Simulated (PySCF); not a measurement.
# HS (SMILES [SH]) at UB2PLYP/6-31G(d) (spherical functions)

Aim: the vertical doublet–quartet gap of HS at UB2PLYP/6-31G* (spherical functions), from 2 runs. The job is set up through a Python script.

The results are computed with PySCF 2.14.0.

11 further runs of the same task are left out: 11 set aside as unsound or not needed.

### Step 1. The molecule

HS has 2 atoms, charge 0, and is taken as a doublet. As SMILES, `[SH]`. The coordinates come from a GFN2-xTB relaxation.

Bond lengths: S1–H2 1.330 Å.

### Step 2. A single-point energy at UB2PLYP/6-31G(d) (spherical functions)

Input file run.py:

```python
from pyscf import gto, dft, mp

mol = gto.M(
    atom='S 0.568010 -0.185670 0.292090; H -0.568010 0.185670 -0.292090',
    verbose=4,
    basis='6-31g*',
    spin=1,
    max_memory=1860,
)

mf = dft.UKS(mol)
mf.xc = '0.53*HF + 0.47*B88, 0.73*LYP'
mf.conv_tol = 1e-10
mf.grids.level = 5
mf.kernel()
if not mf.converged:
    mf = mf.newton().run(mf.mo_coeff, mf.mo_occ)

pt = mp.MP2(mf, frozen=5).run()
etot = mf.e_tot + 0.27 * pt.e_corr
print('PT2 part  %.8f' % (0.27 * pt.e_corr))
print('Final energy', etot)
```

Started as:

```console
$ OMP_NUM_THREADS=1 python run.py
```

What it wrote:

```text
PySCF version 2.14.0

[INPUT] num. atoms = 2
[INPUT] num. electrons = 17
[INPUT] charge = 0
[INPUT] spin (= nelec alpha-beta = 2S) = 1
[INPUT] symmetry False subgroup None
[INPUT] Mole.unit = angstrom
[INPUT] Symbol           X                Y                Z      unit          X                Y                Z       unit  Magmom
[INPUT]  1 S      0.568010000000  -0.185670000000   0.292090000000 AA    1.073383336014  -0.350865449548   0.551970103724 Bohr   0.0
[INPUT]  2 H     -0.568010000000   0.185670000000  -0.292090000000 AA   -1.073383336014   0.350865449548  -0.551970103724 Bohr   0.0

nuclear repulsion = 6.36460058197775
number of shells = 10
number of NR pGTOs = 55
number of NR cGTOs = 20
basis = 6-31g*
ecp = {}

******** <class 'pyscf.dft.uks.UKS'> ********
method = UKS
initial guess = minao
damping factor = 0
level_shift factor = 0
DIIS = <class 'pyscf.scf.diis.CDIIS'>
diis_start_cycle = 1
diis_space = 8
diis_damp = 0
SCF conv_tol = 1e-10
SCF conv_tol_grad = None
SCF max_cycles = 50
direct_scf = True
direct_scf_tol = 1e-13
number electrons alpha = 9  beta = 8
XC library pyscf.dft.libxc version 7.0.0
    S. Lehtola, C. Steigemann, M. J.T. Oliveira, and M. A.L. Marques.,  SoftwareX 7, 1–5 (2018)
XC functionals = 0.53*HF + 0.47*B88, 0.73*LYP
    A. D. Becke.,  Phys. Rev. A 38, 3098 (1988)
    C. Lee, W. Yang, and R. G. Parr.,  Phys. Rev. B 37, 785 (1988)
    B. Miehlich, A. Savin, H. Stoll, and H. Preuss.,  Chem. Phys. Lett. 157, 200 (1989)
radial grids:
    Treutler-Ahlrichs [JCP 102, 346 (1995); DOI:10.1063/1.469408] (M4) radial grids

becke partition: Becke, JCP 88, 2547 (1988); DOI:10.1063/1.454033
pruning grids: <function nwchem_prune>
grids dens level: 5
symmetrized grids: False
atomic radii adjust function: <function treutler_atomic_radii_adjust>
small_rho_cutoff = 0
Set gradient conv threshold to 1e-05
tot grids = 66592
init E= -398.397330694223
[... the frontier-level lines of each cycle are left out ...]


cycle= 1 E= -398.532433723808  delta_E= -0.135  |g|= 0.0917  |ddm|= 0.939
cycle= 2 E= -398.539639698804  delta_E= -0.00721  |g|= 0.0344  |ddm|= 0.198
cycle= 3 E= -398.540456635762  delta_E= -0.000817  |g|= 0.00778  |ddm|= 0.0479
cycle= 4 E= -398.540520218374  delta_E= -6.36e-05  |g|= 0.00162  |ddm|= 0.0177
cycle= 5 E= -398.540522871506  delta_E= -2.65e-06  |g|= 0.000536  |ddm|= 0.00348
cycle= 6 E= -398.540523173166  delta_E= -3.02e-07  |g|= 0.000134  |ddm|= 0.00103
cycle= 7 E= -398.54052320187  delta_E= -2.87e-08  |g|= 2.96e-05  |ddm|= 0.000346
cycle= 8 E= -398.540523204078  delta_E= -2.21e-09  |g|= 9.33e-06  |ddm|= 0.000117
cycle= 9 E= -398.540523204333  delta_E= -2.55e-10  |g|= 1.66e-06  |ddm|= 5.14e-05
cycle= 10 E= -398.540523204339  delta_E= -5.97e-12  |g|= 1.42e-07  |ddm|= 8.06e-06
Extra cycle  E= -398.540523204339  delta_E= -1.71e-13  |g|= 4.52e-08  |ddm|= 3.09e-07
converged SCF energy = -398.540523204339  <S^2> = 0.75406858  2S+1 = 2.0040645

******** <class 'pyscf.mp.ump2.UMP2'> ********
nocc = (np.int64(4), np.int64(3)), nmo = (15, 15)
frozen orbitals 5
E(UMP2) = -398.658940175821  E_corr = -0.118416971481416
E(SCS-UMP2) = -398.661013795452  E_corr = -0.120490591112697
E_corr(same-spin) = -0.0249343553826948
E_corr(oppo-spin) = -0.0934826160987214
PT2 part  -0.03197258
Final energy -398.5724957866394
```

Run time: 2.1 s. Hardware: 1 thread of Arm Neoverse V1, shared host; peak memory 0.18 GiB.

### Step 3. The quartet, same level

Input file run.py:

```python
from pyscf import gto, dft, mp

mol = gto.M(
    atom=[
    ('S', (0.568010, -0.185670, 0.292090)),
    ('H', (-0.568010, 0.185670, -0.292090)),
],
    max_memory=1860,
    verbose=3,
    spin=3,
    basis='6-31g*',
)

calc0 = dft.UKS(mol, xc='0.53*HF + 0.47*B88, 0.73*LYP')
calc0.conv_tol = 1e-10
calc0.grids.level = 5
calc0.kernel()
if not calc0.converged:
    calc0 = calc0.newton().run(calc0.mo_coeff, calc0.mo_occ)

pt = mp.MP2(calc0, frozen=5).run()
e_final = calc0.e_tot + 0.27 * pt.e_corr
print('PT2 part  %.8f' % (0.27 * pt.e_corr))
print(f'total energy: {e_final:.8f} hartree')
```

Started as:

```console
$ OMP_NUM_THREADS=1 python run.py
```

What it wrote:

```text
WARN: HOMO 0.0690110028444062 >= LUMO -0.290514543171791

WARN: HOMO -0.098415863812559 >= LUMO -0.165494508202147

WARN: HOMO -0.0826119012488518 >= LUMO -0.124155560210712

WARN: HOMO -0.0845361463558207 >= LUMO -0.123736914791861

WARN: HOMO -0.0846496104446199 >= LUMO -0.123677020671841

WARN: HOMO -0.0846798249432388 >= LUMO -0.123655062170322

WARN: HOMO -0.0846973063533407 >= LUMO -0.123652891668166

WARN: HOMO -0.0846971457615757 >= LUMO -0.123654202264065

WARN: HOMO -0.0846972250143128 >= LUMO -0.123654212113972

WARN: HOMO -0.0846972274953115 >= LUMO -0.123654220158911

converged SCF energy = -398.31999150583  <S^2> = 3.7524023  2S+1 = 4.001201
E(UMP2) = -398.41859836291  E_corr = -0.0986068570805164
E(SCS-UMP2) = -398.418082016252  E_corr = -0.0980905104223
PT2 part  -0.02662385
total energy: -398.34661536 hartree
```

Run time: 2 s. Hardware: 1 thread of Arm Neoverse V1, shared host; peak memory 0.18 GiB.

### Step 4. Results

At UB2PLYP/6-31G* (spherical functions), 5 core orbitals frozen:

| quantity | value |
| --- | --- |
| doublet: total energy | -398.57250 Eh |
| doublet: dipole moment (SCF part) | 1.08 D |
| doublet: HOMO energy (SCF part's orbitals) (highest over α and β) | -8.39 eV |
| doublet: LUMO energy (SCF part's orbitals) (lowest over α and β) | -2.79 eV |
| doublet: ⟨S²⟩ | 0.754 |
| quartet: total energy | -398.34662 Eh |
| quartet: dipole moment (SCF part) | 0.58 D |
| quartet: HOMO energy (SCF part's orbitals) (highest over α and β) | -2.30 eV |
| quartet: ⟨S²⟩ | 3.752 |
| vertical energy of the quartet above the doublet | 6.147 eV |

In words: At this shape the quartet lies 6.15 eV (142 kcal/mol) above the doublet.
